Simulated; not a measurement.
Question: KTaO3 (cubic perovskite, space group No. 221) is relaxed with PBE in a plane-wave PAW code. What lattice parameters of the conventional cell result?

Answer: a = 4.023 Å.

Question: Is it a metal or does it have a gap at this level?

Answer: A gap of 2.17 eV, indirect.

Measured, for comparison: gap (eV) 3.64 [indirect; temperature not stated; as given in Burak Himmetoglu, Anderson Janotti, Journal of Physics Condensed Matter (2016), arXiv:1601.06205] against 2.17. The calculation is for a static lattice.

Space group Pm-3m (cubic perovskite). The cell was relaxed with PBE under the symmetry of its start. No spin polarisation was allowed. Spin–orbit coupling is left out wherever it is not named.

Potentials: the earlier of the program's two PAW sets.
